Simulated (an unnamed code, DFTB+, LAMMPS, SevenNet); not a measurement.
# α-quartz (SiO2), elastic constant C44

Reference value: 58.3 GPa (measured, 298 K, not corrected to a static lattice, C14's sign depends on the axes; as tabulated in Xie et al. (2023), arXiv:2212.00284).

| level (code) | value (GPa) | cell (Å³/atom) | difference (%) |
|---|---|---|---|
| ionic model matsui1994 (rigid ions, LAMMPS) | 43.8 | 12.34 | -25 |
| Tersoff SiO.tersoff (LAMMPS) | 38.4 | 13.74 | -34 |
| DFTB Si–O set cp2k-nonscc-sid (DFTB+) | 47.6 | 12.29 | -18.4 |
| SevenNet-l3i5 | 50.9 | 13.42 | -12.7 |
| PBEsol (unnamed code) | 53.3 | 12.84 | -8.6 |

Leaving aside ionic model matsui1994 (such potentials are often fitted to it), Tersoff SiO.tersoff (such potentials are often fitted to it): The reference is not for a static lattice or low temperature, so close values are not ranked against it.

The reference isn't brought to a static lattice, while the calculations are for one, so the differences are not the levels' errors alone. A static lattice is as a rule stiffer than a warm one, by over a tenth in soft solids.  DFTB Si–O set cp2k-nonscc-sid: this tight-binding set is not self-consistent in the charges. Each level is taken at its own relaxed cell. The unnamed code's density-functional and Hartree–Fock values are scalar-relativistic unless marked +SOC, with PAW data made under PBE.

Empirical potentials (Tersoff SiO.tersoff, ionic model matsui1994) are fitted to chosen data: where that held the value shown, agreement is built in, and what lay outside the fit can be far off. Machine-learned potentials (SevenNet-l3i5) are trained on DFT data: a solid inside that data is no test of them.

Differences are worked out from the printed values.

The unnamed code is an electronic-structure program.
